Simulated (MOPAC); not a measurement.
Input for MOPAC: PM3 on C3H10 (a complex), monomers drawn apart or pushed together.

```
PM3 1SCF PRECISE CHARGE=0 THREADS=1
C3H10

C     -0.02753316 1     0.02287696 1     0.12921450 1
H     -0.98491102 1    -0.49550397 1     0.09257225 1
H      0.26732431 1     0.31149980 1    -0.87885060 1
H     -0.11932324 1     0.91197809 1     0.75091302 1
H      0.72671233 1    -0.63828296 1     0.55382927 1
C     -0.38165618 1    -0.66745601 1     5.15323757 1
C      0.44493483 1     0.61489859 1     5.12715879 1
H      0.21525339 1    -1.51731827 1     5.49082792 1
H     -0.76874233 1    -0.90917715 1     4.16187904 1
H     -1.23518933 1    -0.57565928 1     5.82812694 1
H      0.83084252 1     0.85914766 1     6.11898945 1
H     -0.15133041 1     1.46433822 1     4.78743813 1
H      1.29921911 1     0.52295701 1     4.45376761 1
```

Program output:

```
*******************************************************************************
 **                                                                           **
 **                              MOPAC v23.2.5                                **
 **                                                                           **
 *******************************************************************************
 ** MOPAC's Digital Object Identifier: https://doi.org/10.5281/zenodo.6511958 **
 **                                                                           **
 ** Please cite the open-source release paper for use of this MOPAC version:  **
 ** J. E. Moussa and J. J. P. Stewart (2026)                                  **
 ** MOPAC: An open-source semiempirical molecular orbital program             **
 ** J. Open Source Softw., 11(119), 8025, https://doi.org/10.21105/joss.08025 **
 *******************************************************************************

                              PM3 CALCULATION RESULTS

 *******************************************************************************
 *  PM3        - The PM3 Hamiltonian to be used
 *
 *
 *
 *                 CHARGE ON SYSTEM = 0
 *
 *
 *
 *  PRECISE    - TIGHTER CRITERIA TO BE USED
 *  1SCF       - DO 1 SCF AND THEN STOP
 *  THREADS=1  - MULTI-THREADING NOT USED
 *  T=         - A TIME OF 172800.0 SECONDS REQUESTED
 *  DUMP=N     - RESTART FILE WRITTEN EVERY 7200.0 SECONDS REQUESTED
 *******************************************************************************
PM3 1SCF PRECISE CHARGE=0 THREADS=1
 C3H10

   ATOM   CHEMICAL          X               Y               Z
  NUMBER   SYMBOL      (ANGSTROMS)     (ANGSTROMS)     (ANGSTROMS)

     1       C         -0.02753316  *   0.02287696  *   0.12921450  *
     2       H         -0.98491102  *  -0.49550397  *   0.09257225  *
     3       H          0.26732431  *   0.31149980  *  -0.87885060  *
     4       H         -0.11932324  *   0.91197809  *   0.75091302  *
     5       H          0.72671233  *  -0.63828296  *   0.55382927  *
     6       C         -0.38165618  *  -0.66745601  *   5.15323757  *
     7       C          0.44493483  *   0.61489859  *   5.12715879  *
     8       H          0.21525339  *  -1.51731827  *   5.49082792  *
     9       H         -0.76874233  *  -0.90917715  *   4.16187904  *
    10       H         -1.23518933  *  -0.57565928  *   5.82812694  *
    11       H          0.83084252  *   0.85914766  *   6.11898945  *
    12       H         -0.15133041  *   1.46433822  *   4.78743813  *
    13       H          1.29921911  *   0.52295701  *   4.45376761  *



          CARTESIAN COORDINATES

    NO.       ATOM           X           Y           Z

     1         C         -0.0275      0.0229      0.1292
     2         H         -0.9849     -0.4955      0.0926
     3         H          0.2673      0.3115     -0.8789
     4         H         -0.1193      0.9120      0.7509
     5         H          0.7267     -0.6383      0.5538
     6         C         -0.3817     -0.6675      5.1532
     7         C          0.4449      0.6149      5.1272
     8         H          0.2153     -1.5173      5.4908
     9         H         -0.7687     -0.9092      4.1619
    10         H         -1.2352     -0.5757      5.8281
    11         H          0.8308      0.8591      6.1190
    12         H         -0.1513      1.4643      4.7874
    13         H          1.2992      0.5230      4.4538

  H: (PM3): J. J. P. STEWART, J. COMP. CHEM. 10, 209 (1989).
  C: (PM3): J. J. P. STEWART, J. COMP. CHEM. 10, 209 (1989).

           Empirical Formula: C3 H10  =    13 atoms



      MOLECULAR POINT GROUP   :   C1


      RHF CALCULATION, NO. OF DOUBLY OCCUPIED LEVELS = 11


 -------------------------------------------------------------------------------
 PM3 1SCF PRECISE CHARGE=0 THREADS=1
 C3H10



     1SCF WAS SPECIFIED, SO BFGS WAS NOT USED
     SCF FIELD WAS ACHIEVED


                              PM3 CALCULATION
                                                       MOPAC v23.2.5 Linux




          FINAL HEAT OF FORMATION =        -30.98889 KCAL/MOL =    -129.65751 KJ/MOL


          COSMO AREA              =        129.18 SQUARE ANGSTROMS
          COSMO VOLUME            =        103.24 CUBIC ANGSTROMS

          IONIZATION POTENTIAL    =         12.059409 EV
          HOMO LUMO ENERGIES (EV) =        -12.059  3.866
          NO. OF FILLED LEVELS    =         11
          MOLECULAR WEIGHT        =         46.1120         POINT GROUP:  C1

          MOLECULAR DIMENSIONS (Angstroms)

            Atom       Atom       Distance
            H    11    H     3     7.04182
            H     8    H    12     3.04515
            H    10    H    13     2.74327


          SCF CALCULATIONS        =          1





   ATOM   CHEMICAL          X               Y               Z
  NUMBER   SYMBOL      (ANGSTROMS)     (ANGSTROMS)     (ANGSTROMS)

     1       C         -0.02753316  *   0.02287696  *   0.12921450  *
     2       H         -0.98491102  *  -0.49550397  *   0.09257225  *
     3       H          0.26732431  *   0.31149980  *  -0.87885060  *
     4       H         -0.11932324  *   0.91197809  *   0.75091302  *
     5       H          0.72671233  *  -0.63828296  *   0.55382927  *
     6       C         -0.38165618  *  -0.66745601  *   5.15323757  *
     7       C          0.44493483  *   0.61489859  *   5.12715879  *
     8       H          0.21525339  *  -1.51731827  *   5.49082792  *
     9       H         -0.76874233  *  -0.90917715  *   4.16187904  *
    10       H         -1.23518933  *  -0.57565928  *   5.82812694  *
    11       H          0.83084252  *   0.85914766  *   6.11898945  *
    12       H         -0.15133041  *   1.46433822  *   4.78743813  *
    13       H          1.29921911  *   0.52295701  *   4.45376761  *

                             CARTESIAN COORDINATES

   1    C       -0.027533160     0.022876960     0.129214500
   2    H       -0.984911020    -0.495503970     0.092572250
   3    H        0.267324310     0.311499800    -0.878850600
   4    H       -0.119323240     0.911978090     0.750913020
   5    H        0.726712330    -0.638282960     0.553829270
   6    C       -0.381656180    -0.667456010     5.153237570
   7    C        0.444934830     0.614898590     5.127158790
   8    H        0.215253390    -1.517318270     5.490827920
   9    H       -0.768742330    -0.909177150     4.161879040
  10    H       -1.235189330    -0.575659280     5.828126940
  11    H        0.830842520     0.859147660     6.118989450
  12    H       -0.151330410     1.464338220     4.787438130
  13    H        1.299219110     0.522957010     4.453767610


           Empirical Formula: C3 H10  =    13 atoms



      MOLECULAR POINT GROUP   :   C1


                  EIGENVALUES
 -34.20919 -29.83943 -23.10278 -15.16862 -15.16165 -13.68181 -13.63118 -13.62762
 -13.61930 -12.06349 -12.05941   3.86607   4.08671   4.09065   4.22993   4.37145
   4.58387   4.58479   4.59191   4.81945   4.93270   4.93595


              NET ATOMIC CHARGES AND DIPOLE CONTRIBUTIONS

  ATOM NO.   TYPE          CHARGE      No. of ELECS.   s-Pop       p-Pop
    1          C          -0.111576        4.1116     1.11200     2.99958
    2          H           0.027787        0.9722     0.97221
    3          H           0.027997        0.9720     0.97200
    4          H           0.027979        0.9720     0.97202
    5          H           0.027829        0.9722     0.97217
    6          C          -0.105217        4.1052     1.13539     2.96982
    7          C          -0.105272        4.1053     1.13543     2.96984
    8          H           0.035063        0.9649     0.96494
    9          H           0.035172        0.9648     0.96483
   10          H           0.035127        0.9649     0.96487
   11          H           0.035151        0.9648     0.96485
   12          H           0.034918        0.9651     0.96508
   13          H           0.035042        0.9650     0.96496
 DIPOLE           X         Y         Z       TOTAL
 POINT-CHG.    -0.000    -0.000    -0.000     0.001
 HYBRID         0.000     0.000     0.000     0.000
 SUM           -0.000    -0.000     0.000     0.000


          ATOMIC ORBITAL ELECTRON POPULATIONS

     Atom    s        px        py        pz
    1  C   1.11200   0.99990   1.00005   0.99963
    2  H   0.97221
    3  H   0.97200
    4  H   0.97202
    5  H   0.97217
    6  C   1.13539   0.99198   0.97130   1.00654
    7  C   1.13543   0.99200   0.97133   1.00651
    8  H   0.96494
    9  H   0.96483
   10  H   0.96487
   11  H   0.96485
   12  H   0.96508
   13  H   0.96496

 **********************
 *                    *
 * JOB ENDED NORMALLY *
 *                    *
 **********************




 == MOPAC DONE ==
```

The run finished.

Cost: very roughly 0.020 core-seconds.
